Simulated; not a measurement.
In r²SCAN in a plane-wave PAW code, ZnTe in the zinc blende structure (F-43m) relaxes to a = 6.114 Å. Te has 4 nearest neighbours from 2.65 Å (tetrahedral); Zn has 4 nearest neighbours from 2.65 Å (tetrahedral). Its formation energy from the elements is -567 meV/atom, with no fitted shifts.

The Kohn–Sham gap is 1.79 eV (direct). The valence maximum lies at Γ and the conduction minimum at Γ. HSE06 on the same cell gives 2.24 eV. Gap from r²SCAN with spin–orbit coupling: 1.52 eV. The electron mass is 0.11 mₑ (isotropic).

An equation-of-state fit gives a bulk modulus of 49.7 GPa. The relaxed-ion elastic constants in GPa are C11 = 71.7, C12 = 38.9, C44 = 33.7. The elastic constants imply a Debye temperature near 230 K. Without the LO–TO term the highest mode at Γ lies at 176 cm^-1. Bader charges are Te -0.60, Zn +0.60 e.

Measured, for comparison: gap (eV) 2.43 [direct; static lattice; as given in Anna Miglio, Véronique Brousseau-Couture, Emile Godbout et al., npj Computational Materials (2020), arXiv:2011.12765] against 1.79 (1.52 with spin–orbit coupling); HSE06 2.24; a (Å) 6.104 [room temperature; as given in Martin Albrecht, Beate Paulus, Hermann Stoll, Physical review. B, Condensed matter (1997), arXiv:cond-mat/9706128] against 6.114; B₀ (GPa) 51.0 [room temperature; as given in Determination of phase transition pressures of ZnTe under quasihydrostatic conditions, doi 10.1007/BF00998350 (1994)] against 49.7. The calculation is for a static lattice.

Symmetry was held in the r²SCAN relaxation; of distortions, only those at the zone centre were tested. The references are the lowest solids computed at this level, not always the standard phases. Scalar-relativistic: spin–orbit coupling is off unless named, which matters more the heavier the elements.

Potentials: the later of the program's two PAW sets.
